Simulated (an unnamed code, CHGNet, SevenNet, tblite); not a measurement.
**Elastic constant C11 of rock-salt AgBr: levels of theory against measurement**

Reference value: 63.1 GPa (measured, 195 K, not corrected to a static lattice; as tabulated in Jochym and Parlinski (2001), arXiv:1301.6254).

Q: What do GFN1-xTB, GFN2-xTB, CHGNet 0.3.0, SevenNet-0, LDA, PBE, PBEsol, HSE06, PBE0 give, and how far is each from the reference?

A: 
```tsv
level (code)	value (GPa)	cell (Å³/atom)	difference (%)
GFN1-xTB (tblite)	85.3	25.17	+35
GFN2-xTB (tblite)	70.8	24.28	+12.2
CHGNet 0.3.0	32.9	25.33	-48
SevenNet-0	52.0	25.08	-17.6
LDA (unnamed code)	96.3	21.76	+53
PBE (unnamed code)	52.8	24.91	-16.3
PBEsol (unnamed code)	77.7	22.84	+23
HSE06 (unnamed code)	53.5	24.78	-15.2
PBE0 (unnamed code)	55.3	24.71	-12.4
```

The reference is not for a static lattice or low temperature, so close values are not ranked against it. Off by more than 25 %, or 35 % on the side where a correction would as a rule narrow the miss (bounds picked here): LDA (+53 %), CHGNet 0.3.0 (-48 %), GFN1-xTB (+35 %).

The measured value isn't corrected to a static lattice, so vibrations enter the comparison. A static lattice is as a rule stiffer than a warm one, by over a tenth in soft solids.  GFN1-xTB, GFN2-xTB: the method was fitted mainly to molecules. GFN1-xTB, GFN2-xTB: the run uses a supercell at the zone centre in place of a k mesh. Each level is taken at its own relaxed cell. K meshes differ between the levels. The unnamed code's density-functional and Hartree–Fock values are scalar-relativistic unless marked +SOC, with PAW data made under PBE.

Machine-learned potentials (CHGNet 0.3.0, SevenNet-0) are trained on DFT data: a solid inside that data is no test of them.

Differences are worked out from the printed values.

The unnamed code is a first-principles code.
